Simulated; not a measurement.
# Data sheet: NbB$_{2}$ (DFT)

NbB₂ in space group P6/mmm (No. 191; B on 2d, Nb on 1a), a = 3.1009 Å, b = 3.1009 Å, c = 3.3258 Å, α = 90.00°, β = 90.00°, γ = 120.00°.

Space group P6/mmm (No. 191); conventional cell a = b = 3.101 Å, c = 3.326 Å, α = β = 90.00°, γ = 120.00°.

Method: r²SCAN in a plane-wave PAW code. The cell and atoms are relaxed at this level. Other levels are named where they apply.

### Cell and energy

```
Quantity                                                      Result
-----------------------------------------------------  -------------
Volume per atom                                              9.23 Å³
Density                                                   6.87 g/cm³
Formation energy from the elements (no fitted shifts)  -755 meV/atom
```

### Electronic structure

```
Item                                                                         Value
------------------------------------  --------------------------------------------
Electronic character                                             metallic (no gap)
Density of states at the Fermi level  0.34 states/eV per atom (mean over ±0.08 eV)
Gap with spin–orbit coupling                                       none (metallic)
```

### Mechanics

```
Item                                 Result
----------------------------------  -------
Bulk modulus (Birch–Murnaghan fit)  294 GPa
Pressure derivative B′                  4.0
```

### Charges

```
Item                        Result
-------------  -------------------
Bader charges  B -0.71, Nb +1.41 e
```

Measured values beside these (the calculation is for a static lattice, so differences also hold thermal and zero-point effects unless the basis says static lattice):

```tsv
quantity	measured	r²SCAN	basis and source
ΔH_f (eV/atom)	-0.62	-0.75	room temperature; 298 K; as given in Amanda Wang, Ryan Kingsbury, Matthew McDermott et al., Scientific Reports (2021), doi:10.1038/s41598-021-94550-5
```

The workflow started from an entry of the Crystallography Open Database (COD). Its standing as an ambient phase is unchecked. The r²SCAN relaxation kept the symmetry of its start; its stability against distortions is not shown here. No spin polarisation was allowed. The references are the lowest solids computed at this level, not always the standard phases. Spin–orbit coupling is left out wherever it is not named.

Potentials: the later of the program's two PAW sets.
